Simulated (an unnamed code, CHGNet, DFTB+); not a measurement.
## Ladder of methods for the lattice parameter a of bcc Na

Reference value: 4.214 Å (measured, static lattice: zero-point anharmonic expansion removed, sources range from 4.207 to 4.214; as tabulated in Mejia-Rodriguez and Trickey (2018), arXiv:1807.09216).

```tsv
level (code)	value (Å)	error (%)
GFN1-xTB (DFTB+)	5.517	+31
CHGNet 0.3.0 (CHGNet)	4.210	-0.09
LDA (unnamed code)	4.053	-3.82
PBE (unnamed code)	4.197	-0.40
PBE-D3(BJ) (unnamed code)	4.083	-3.11
r²SCAN (unnamed code)	4.223	+0.21
r²SCAN-D4 (unnamed code)	4.222	+0.19
HSE06 (unnamed code)	4.225	+0.26
```

Nearest, and too close to rank with a margin of 0.17 % (twice that across the reference) picked here for doubts on the reference and the settings: CHGNet 0.3.0 (-0.09 %), r²SCAN-D4 (+0.19 %), r²SCAN (+0.21 %), HSE06 (+0.26 %). GFN1-xTB (+31 %) lies farthest from it. Within 0.3 %: CHGNet 0.3.0, r²SCAN, r²SCAN-D4, HSE06. Of the first-principles levels, DFT without exact exchange (r²SCAN, r²SCAN-D4) would do here.

GFN1-xTB: the cell moved over 20 % in volume from its start. GFN1-xTB: the method was fitted mainly to molecules. PBE-D3(BJ) and r²SCAN-D4: the dispersion term counts neighbours with a switching function of distance, and a distance near that switch can move the cell. Cutoffs and k meshes differ between the levels. The unnamed code's density-functional and Hartree–Fock values are scalar-relativistic unless marked +SOC, with PAW data made under PBE.

Machine-learned potentials (CHGNet 0.3.0) are trained on DFT data, which may include these solids.

Differences are worked out from the printed values.

The unnamed code is an electronic-structure program.
